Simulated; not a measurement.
Results of PBE-D3(BJ) (PAW) for rock-salt YN.

Numerical settings: plane-wave cutoff 500 eV, 14×14×14 k mesh, Fermi–Dirac smearing 0.05 eV, scalar-relativistic PAW data made under PBE.

Computed at the level's own relaxed cell.

Predict the volume per atom, lattice parameter a and band gap.


- volume per atom: 14.43 Å³/atom
- lattice parameter a: 4.869 Å
- band gap: 0.17 eV (on the SCF k mesh)

Measured, for comparison: equilibrium volume per atom 14.5 Å³/atom, lattice constant a 4.877 Å (temperature not stated, no zero-point or thermal correction; as tabulated in Soto et al. (2007), arXiv:cond-mat/0703568). Computed (rounded) less measured: equilibrium volume per atom -0.5 %, lattice constant a -0.2 %. A static lattice is as a rule a little smaller and stiffer than an uncorrected measurement, which narrows the difference in the equilibrium volume per atom and would widen misses of the other sign.

Spin–orbit coupling is not included.
